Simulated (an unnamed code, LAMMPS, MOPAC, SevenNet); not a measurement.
**Ladder of methods for the elastic constant C12 of 3C-SiC**

Reference value: 142 GPa (measured, temperature not stated, not corrected to a static lattice; as tabulated in Råsander and Moram (2015), arXiv:1505.02379).

Task: What do Tersoff SiC.tersoff, PM7 semi-empirical Hartree-Fock (MOPAC), SevenNet-0, LDA, PBE, PBEsol, r²SCAN, HSE06, PBE0 give, and how far is each from the reference?

Result: 
| level (code) | value (GPa) | cell (Å³/atom) | difference (%) |
|---|---|---|---|
| Tersoff SiC.tersoff (LAMMPS) | 118 | 10.09 | -16.9 |
| PM7 semi-empirical Hartree-Fock (MOPAC) | 203 | 11.25 | +43 |
| SevenNet-0 | 157 | 10.49 | +10.6 |
| LDA (unnamed code) | 143 | 10.14 | +0.7 |
| PBE (unnamed code) | 127 | 10.50 | -10.6 |
| PBEsol (unnamed code) | 138 | 10.34 | -2.8 |
| r²SCAN (unnamed code) | 134 | 10.33 | -5.6 |
| HSE06 (unnamed code) | 141 | 10.28 | -0.7 |
| PBE0 (unnamed code) | 141 | 10.27 | -0.7 |

Leaving aside Tersoff SiC.tersoff (such potentials are often fitted to it): The reference's temperature isn't stated, so close values are not ranked against it. Off by more than 25 %, or 35 % on the side where a correction would as a rule narrow the miss (bounds picked here): PM7 semi-empirical Hartree-Fock (MOPAC) (+43 %).

The reference isn't brought to a static lattice, while the calculations are for one, so the differences are not the levels' errors alone.  PM7 semi-empirical Hartree-Fock (MOPAC): the method was fitted mainly to molecules. PM7 semi-empirical Hartree-Fock (MOPAC): the run uses a supercell at the zone centre in place of a k mesh. Each level is taken at its own relaxed cell. Cutoffs and k meshes differ between the levels. The unnamed code's density-functional and Hartree–Fock values are scalar-relativistic unless marked +SOC, with PAW data made under PBE.

Empirical potentials (Tersoff SiC.tersoff) are fitted to chosen data: where that held the value shown, agreement is built in, and what lay outside the fit can be far off. Machine-learned potentials (SevenNet-0) are trained on DFT data: a solid inside that data is no test of them.

Differences are worked out from the printed values.

The unnamed code is a first-principles code.
